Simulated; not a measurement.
# NH2O (quartet): one geometry, many settings at distance O1–H3 along a hydrogen transfer = 1.039 Å

What do other methods and options give for NH2O (quartet) at this geometry, and how long do they take?

The runs use an electronic-structure code, Gaussian basis; the settings change from run to run.

8 further runs of the same task are left out: 8 that didn't finish.

## Step 1: The system

The geometry derives from fragments relaxed apart (PBE0/def2-TZVP) and kept rigid, so it is no stationary point. A hydrogen atom is moved between rigid fragments.

4 atoms, charge 0, spin multiplicity 4.

Atoms are counted from 1 here; the program's logs count them from 0.

Bond lengths: O1–H2 0.960 Å, O1–H3 1.039 Å. Angles: H2–O1–H3 105.1°.

## Step 2: BCCD on UHF/6-31G*

Input file in.yaml:

```yaml
crystal:
  periodic: [false, false, false]
  atoms:
    - {symbol: O, position_ang: [-1.142874, -0.029165, 0.000000]}
    - {symbol: H, position_ang: [-1.392183, 0.897410, 0.000000]}
    - {symbol: H, position_ang: [-0.103874, -0.029165, 0.000000]}
    - {symbol: N, position_ang: [1.413126, -0.029165, 0.000000]}
basis:
  gaussian: {orbitals: "6-31G*"}
magnetization: {spin_polarized: true, initial_magnetization: 3}
correlation: {method: bccd, electrons: outside_noble_gas}
accuracy: high
```

Launch:

```bash
> dft run in.yaml --threads 1 --pin off --events-out ev --progress --plain --max-ram 2393MiB
```

What it wrote:

```text
Functional definition: HF
  name "HF"
  cite "Fock, Z. Phys. 61, 126 (1930) doi:10.1007/BF01340294"
  parent pbe
  exchange = exact_x
  correlation = 0
600 factors; integrals over basis functions are off by at most 2.5e-9 eV
mean field evaluation 1: about -3544.9766 eV, gradient 2.2e1 eV
mean field evaluation 2: about -3544.9930 eV, gradient 2.3e1 eV
mean field evaluation 4: about -3547.3580 eV, gradient 2.6e0 eV
mean field evaluation 8: about -3547.4440 eV, gradient 2.0e-1 eV
mean field evaluation 16: about -3547.4449 eV, gradient 1.4e-8 eV
mean field evaluation 32: about -3543.1951 eV, gradient 2.6e-1 eV
mean field -3547.44491156 eV, -130.3661959554 hartree, gradient 3.7e-8 eV, S^2 3.760283; 0 other end points of the search recorded, 0 dependent functions left out
2 core orbitals not correlated: weight in the atoms' cores, before any rotation towards them, 1.000 or more for the frozen orbitals, at most 0.000 for the correlated occupied ones
reference -3547.44491156 eV, -130.3661959554 hartree; 8, 5 occupied and 24, 27 virtual orbitals, 600 factors
second order -7.22163755 eV of doubles, -0.00000000 eV of singles
cycle   1  -7.66562803 eV  change   -4.4e-1 eV  update   5.1e-2
cycle   2  -7.85822481 eV  change   -1.9e-1 eV  update   1.6e-2
cycle   3  -7.89242498 eV  change   -3.4e-2 eV  update   9.3e-3
cycle   4  -7.89229933 eV  change    1.3e-4 eV  update   3.9e-3
cycle   5  -7.89087816 eV  change    1.4e-3 eV  update   2.2e-3
cycle   6  -7.89040929 eV  change    4.7e-4 eV  update   9.6e-4
cycle   7  -7.89025499 eV  change    1.5e-4 eV  update   3.1e-4
cycle   8  -7.89027871 eV  change   -2.4e-5 eV  update   1.2e-4
cycle   9  -7.89028942 eV  change   -1.1e-5 eV  update   3.7e-5
cycle  10  -7.89028600 eV  change    3.4e-6 eV  update   1.1e-5
cycle  11  -7.89029018 eV  change   -4.2e-6 eV  update   4.4e-6
cycle  12  -7.89029074 eV  change   -5.7e-7 eV  update   1.8e-6
cycle  13  -7.89029153 eV  change   -7.9e-7 eV  update   7.7e-7
cycle  14  -7.89029151 eV  change    2.0e-8 eV  update   2.7e-7
cycle  15  -7.89029145 eV  change    6.2e-8 eV  update   1.3e-7
cycle  16  -7.89029142 eV  change    3.2e-8 eV  update   5.3e-8
cycle  17  -7.89029138 eV  change    3.2e-8 eV  update   2.9e-8
cycle  18  -7.89029138 eV  change    5.2e-9 eV  update   1.6e-8
cycle  19  -7.89029096 eV  change    4.1e-7 eV  update   5.5e-8
cycle  20  -7.89029094 eV  change    2.2e-8 eV  update   1.7e-8
cycle  21  -7.89029093 eV  change    9.2e-9 eV  update   6.8e-9
cycle  22  -7.89029094 eV  change   -1.5e-9 eV  update   3.2e-9
cycle  23  -7.89029094 eV  change  -3.3e-10 eV  update   1.5e-9
Total energy: -3555.33520250 eV, -130.6561587991 hartree
```

Run time: 1.4 s. Hardware: 1 thread of Arm Neoverse V2, shared host.

From the report: ⟨S²⟩ of the determinant 3.760 (pure quartet: 3.75); correlation -7.8903 eV; largest double amplitude 0.05.

## Step 3: BCCD(T) on ROHF/STO-3G

in.yaml: that of step 2 with these lines changed.

```diff
@@ -8,5 +8,5 @@
 basis:
-  gaussian: {orbitals: "6-31G*"}
-magnetization: {spin_polarized: true, initial_magnetization: 3}
-correlation: {method: bccd, electrons: outside_noble_gas}
+  gaussian: {orbitals: STO-3G}
+magnetization: {spin_polarized: false, initial_magnetization: 3}
+correlation: {method: bccd_t, electrons: valence}
 accuracy: high
```

Same command.

What it wrote:

```text
Functional definition: HF
  name "HF"
  cite "Fock, Z. Phys. 61, 126 (1930) doi:10.1007/BF01340294"
  parent pbe
  exchange = exact_x
  correlation = 0
181 factors; integrals over basis functions are off by at most 4.2e-8 eV
mean field evaluation 1: about -3499.2694 eV, gradient 1.9e1 eV
mean field evaluation 2: about -3499.3154 eV, gradient 1.9e1 eV
mean field evaluation 4: about -3500.9498 eV, gradient 1.3e0 eV
mean field evaluation 8: about -3500.9599 eV, gradient 2.3e-3 eV
mean field evaluation 16: about -3500.8915 eV, gradient 2.5e-1 eV
mean field -3500.95985079 eV, -128.6579014807 hartree, gradient 2.7e-8 eV, S^2 3.750000; 0 other end points of the search recorded, 0 dependent functions left out
2 core orbitals not correlated: weight in the atoms' cores, before any rotation towards them, 1.000 or more for the frozen orbitals, at most 0.000 for the correlated occupied ones
reference -3500.95985079 eV, -128.6579014807 hartree; 8, 5 occupied and 2, 5 virtual orbitals, 181 factors
second order -1.08113572 eV of doubles, -0.02674072 eV of singles
cycle   1  -1.40757641 eV  change   -3.0e-1 eV  update   4.2e-2
cycle   2  -1.55352273 eV  change   -1.5e-1 eV  update   1.9e-2
cycle   3  -1.56333870 eV  change   -9.8e-3 eV  update   7.4e-3
cycle   4  -1.56114288 eV  change    2.2e-3 eV  update   3.1e-3
cycle   5  -1.56041882 eV  change    7.2e-4 eV  update   1.2e-3
cycle   6  -1.56036914 eV  change    5.0e-5 eV  update   3.7e-4
cycle   7  -1.56045114 eV  change   -8.2e-5 eV  update   1.5e-4
cycle   8  -1.56054389 eV  change   -9.3e-5 eV  update   5.6e-5
cycle   9  -1.56054010 eV  change    3.8e-6 eV  update   2.2e-5
cycle  10  -1.56053841 eV  change    1.7e-6 eV  update   7.6e-6
cycle  11  -1.56053772 eV  change    6.9e-7 eV  update   2.9e-6
cycle  12  -1.56053846 eV  change   -7.4e-7 eV  update   1.2e-6
cycle  13  -1.56053842 eV  change    3.2e-8 eV  update   5.7e-7
cycle  14  -1.56053788 eV  change    5.4e-7 eV  update   2.5e-7
cycle  15  -1.56053777 eV  change    1.1e-7 eV  update   6.9e-8
cycle  16  -1.56053777 eV  change    6.2e-9 eV  update   2.7e-8
cycle  17  -1.56053778 eV  change   -1.6e-8 eV  update   1.6e-8
cycle  18  -1.56053776 eV  change    2.3e-8 eV  update   2.4e-8
cycle  19  -1.56053775 eV  change    8.5e-9 eV  update   9.6e-9
cycle  20  -1.56053775 eV  change  -8.8e-10 eV  update   2.8e-9
cycle  21  -1.56053775 eV  change  -5.5e-10 eV  update   1.2e-9
perturbative correction -0.00569191 eV, -0.0002091739 hartree
Total energy: -3502.52608045 eV, -128.7154593592 hartree
```

Wall time 0.15 s (1 thread of Arm Neoverse V2, shared host).

From the report: correlation -1.5662 eV; largest double amplitude 0.05.

## Step 4: BCCD(T) on ROHF/STO-3G

in.yaml: that of step 3 with these lines changed.

```diff
@@ -11,2 +11,2 @@
 correlation: {method: bccd_t, electrons: valence}
-accuracy: high
+output: {forces: true}
```

Launched as before.

What it wrote:

```text
Functional definition: HF
  name "HF"
  cite "Fock, Z. Phys. 61, 126 (1930) doi:10.1007/BF01340294"
  parent pbe
  exchange = exact_x
  correlation = 0
153 factors; integrals over basis functions are off by at most 2.8e-5 eV
mean field evaluation 1: about -3499.2694 eV, gradient 1.9e1 eV
mean field evaluation 2: about -3499.3153 eV, gradient 1.9e1 eV
mean field evaluation 4: about -3500.9497 eV, gradient 1.3e0 eV
mean field evaluation 8: about -3500.9597 eV, gradient 2.3e-3 eV
mean field evaluation 16: about -3500.9596 eV, gradient 9.3e-2 eV
mean field -3500.95972976 eV, -128.6578970331 hartree, gradient 5.7e-6 eV, S^2 3.750000; 0 other end points of the search recorded, 0 dependent functions left out
2 core orbitals not correlated: weight in the atoms' cores, before any rotation towards them, 1.000 or more for the frozen orbitals, at most 0.000 for the correlated occupied ones
reference -3500.95972976 eV, -128.6578970331 hartree; 8, 5 occupied and 2, 5 virtual orbitals, 153 factors
second order -1.08113524 eV of doubles, -0.02674051 eV of singles
cycle   1  -1.40757500 eV  change   -3.0e-1 eV  update   4.2e-2
cycle   2  -1.55352088 eV  change   -1.5e-1 eV  update   1.9e-2
cycle   3  -1.56333696 eV  change   -9.8e-3 eV  update   7.4e-3
cycle   4  -1.56114105 eV  change    2.2e-3 eV  update   3.1e-3
cycle   5  -1.56041722 eV  change    7.2e-4 eV  update   1.2e-3
cycle   6  -1.56036740 eV  change    5.0e-5 eV  update   3.7e-4
cycle   7  -1.56044949 eV  change   -8.2e-5 eV  update   1.5e-4
cycle   8  -1.56054241 eV  change   -9.3e-5 eV  update   5.6e-5
cycle   9  -1.56053844 eV  change    4.0e-6 eV  update   2.2e-5
cycle  10  -1.56053674 eV  change    1.7e-6 eV  update   7.7e-6
cycle  11  -1.56053598 eV  change    7.6e-7 eV  update   2.9e-6
perturbative correction -0.00569191 eV, -0.0002091740 hartree
the calculation of the forces begins
Total energy: -3502.52595766 eV, -128.7154548465 hartree
Atom 0 at    -1.142874    -0.029165     0.000000 Å, force     0.334851    -4.697026     0.000000 eV/Å
Atom 1 at    -1.392183     0.897410     0.000000 Å, force    -0.169206     3.922712    -0.000000 eV/Å
Atom 2 at    -0.103874    -0.029165     0.000000 Å, force    -2.173954     0.763322     0.000000 eV/Å
Atom 3 at     1.413126    -0.029165     0.000000 Å, force     2.008309     0.010992    -0.000000 eV/Å
Dipole moment:     0.264059     0.246685     0.000000 e Å
```

It took 0.27 s on 1 thread of Arm Neoverse V2, shared host.

From the report: correlation -1.5662 eV; largest double amplitude 0.05.

## Step 5: CCSDT on ROHF/STO-3G

in.yaml: that of step 4 with these lines changed.

```diff
@@ -10,3 +10,4 @@
 magnetization: {spin_polarized: false, initial_magnetization: 3}
-correlation: {method: bccd_t, electrons: valence}
+correlation: {method: ccsdt, electrons: valence}
+scf: {omitted_lower_state_checks: [cluster_reference]}
 output: {forces: true}
```

The command is unchanged.

What it wrote:

```text
Functional definition: HF
  name "HF"
  cite "Fock, Z. Phys. 61, 126 (1930) doi:10.1007/BF01340294"
  parent pbe
  exchange = exact_x
  correlation = 0
these checks for a lower state are left out or cut short: cluster_reference
179 factors; integrals over basis functions are off by at most 5.3e-8 eV
mean field evaluation 1: about -3499.2694 eV, gradient 1.9e1 eV
mean field evaluation 2: about -3499.3154 eV, gradient 1.9e1 eV
mean field evaluation 4: about -3500.9498 eV, gradient 1.3e0 eV
mean field evaluation 8: about -3500.9599 eV, gradient 2.3e-3 eV
mean field -3500.95985079 eV, -128.6579014807 hartree, gradient 5.7e-6 eV, S^2 3.750000; 0 other end points of the search recorded, 0 dependent functions left out
2 core orbitals not correlated: weight in the atoms' cores, before any rotation towards them, 1.000 or more for the frozen orbitals, at most 0.000 for the correlated occupied ones
reference -3500.95985079 eV, -128.6579014807 hartree; 8, 5 occupied and 2, 5 virtual orbitals, 179 factors
second order -1.08113575 eV of doubles, -0.02674073 eV of singles
cycle   1  -1.39734362 eV  change   -2.9e-1 eV  update   4.2e-2
cycle   2  -1.55312661 eV  change   -1.6e-1 eV  update   1.9e-2
cycle   3  -1.56617347 eV  change   -1.3e-2 eV  update   7.2e-3
cycle   4  -1.56820099 eV  change   -2.0e-3 eV  update   3.7e-3
cycle   5  -1.56815590 eV  change    4.5e-5 eV  update   1.7e-3
cycle   6  -1.56840068 eV  change   -2.4e-4 eV  update   7.0e-4
cycle   7  -1.56852951 eV  change   -1.3e-4 eV  update   2.8e-4
cycle   8  -1.56862022 eV  change   -9.1e-5 eV  update   1.7e-4
cycle   9  -1.56866118 eV  change   -4.1e-5 eV  update   6.7e-5
cycle  10  -1.56865751 eV  change    3.7e-6 eV  update   3.5e-5
cycle  11  -1.56865176 eV  change    5.8e-6 eV  update   1.6e-5
cycle  12  -1.56864943 eV  change    2.3e-6 eV  update   4.6e-6
cycle  13  -1.56865041 eV  change   -9.8e-7 eV  update   2.1e-6
cycle  14  -1.56865225 eV  change   -1.8e-6 eV  update   1.1e-6
cycle  15  -1.56865258 eV  change   -3.3e-7 eV  update   4.1e-7
the calculation of the forces begins
Total energy: -3502.52850337 eV, -128.7155483996 hartree
Atom 0 at    -1.142874    -0.029165     0.000000 Å, force     0.331260    -4.695963    -0.000000 eV/Å
Atom 1 at    -1.392183     0.897410     0.000000 Å, force    -0.172263     3.924630    -0.000000 eV/Å
Atom 2 at    -0.103874    -0.029165     0.000000 Å, force    -2.162002     0.759854     0.000000 eV/Å
Atom 3 at     1.413126    -0.029165     0.000000 Å, force     2.003004     0.011480     0.000000 eV/Å
Dipole moment:     0.263675     0.246713    -0.000000 e Å
Checks for a lower state left out: cluster_reference
```

Wall time 0.54 s (1 thread of Arm Neoverse V2, shared host).

From the report: correlation -1.5687 eV; T1 0.014; largest double amplitude 0.05.

(Part 1 of 2 ends here.)
